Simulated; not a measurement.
# Si$_{2}$W, first-principles data

Si2W:
```cif
data_Si2W
_chemical_formula_sum 'W1 Si2'
_space_group_name_H-M_alt 'P 1'
_space_group_IT_number 1
_cell_length_a 4.49137
_cell_length_b 4.49137
_cell_length_c 4.49137
_cell_angle_alpha 138.461
_cell_angle_beta 138.461
_cell_angle_gamma 60.198
loop_
_space_group_symop_operation_xyz
  'x, y, z'
loop_
_atom_site_label
_atom_site_type_symbol
_atom_site_fract_x
_atom_site_fract_y
_atom_site_fract_z
_atom_site_occupancy
W1 W 0.00000 0.00000 0.00000 1
Si1 Si 0.33469 0.33469 0.00000 1
Si2 Si 0.66531 0.66531 0.00000 1
```

Space group I4/mmm (No. 139), MoSi2 or CaC2 type; conventional cell a = 3.1854 Å, b = 3.1854 Å, c = 7.7715 Å, α = 90.00°, β = 90.00°, γ = 90.00°.

Method: LDA in a plane-wave PAW code. The cell and atoms are relaxed at this level. Other levels are named where they apply.

Cell and energy:

| Property | Result |
|---|---|
| Volume per atom | 13.14 Å³ |
| Density | 10.11 g/cm³ |
| Formation energy from the elements (no fitted shifts) | -0.44 eV/atom |

Electronic structure:

| Item | Value |
|---|---|
| Electronic character | metallic (no gap) |
| Density of states at the Fermi level | 0.07 states/eV per atom (mean over ±0.08 eV) |

Mechanics:

| Property | Value |
|---|---|
| Bulk modulus (Birch–Murnaghan fit) | 238 GPa |
| Pressure derivative B′ | 4.4 |

Phonons:

| Property | Result |
|---|---|
| Highest zone-centre frequency | 451 cm⁻¹ |
| Zone-centre stability | no imaginary mode at Γ |

Measured values beside these (the calculation is for a static lattice, so differences also hold thermal and zero-point effects unless the basis says static lattice):

```tsv
quantity	measured	LDA	basis and source
a (Å)	3.214	3.185	temperature not stated; as given in Orest Pavlosiuk, Przemysław Wojciech Swatek, Jian-Ping Wang et al., Physical review. B. (2022), arXiv:2202.05362
c (Å)	7.831	7.772	temperature not stated; as given in Orest Pavlosiuk, Przemysław Wojciech Swatek, Jian-Ping Wang et al., Physical review. B. (2022), arXiv:2202.05362
ΔH_f (eV/atom)	-0.28	-0.44	room temperature; 298 K; as given in Amanda Wang, Ryan Kingsbury, Matthew McDermott et al., Scientific Reports (2021), doi:10.1038/s41598-021-94550-5
```

Symmetry was held in the LDA relaxation. No spin polarisation was allowed. As this level gives no gap, phonon frequencies hold no LO–TO term and depend on the k-mesh and smearing (Fermi–Dirac, 0.1 eV here). The references are the lowest solids computed at this level, not always the standard phases. Spin–orbit coupling is left out wherever it is not named.

Potentials: the later of the program's two PAW sets.
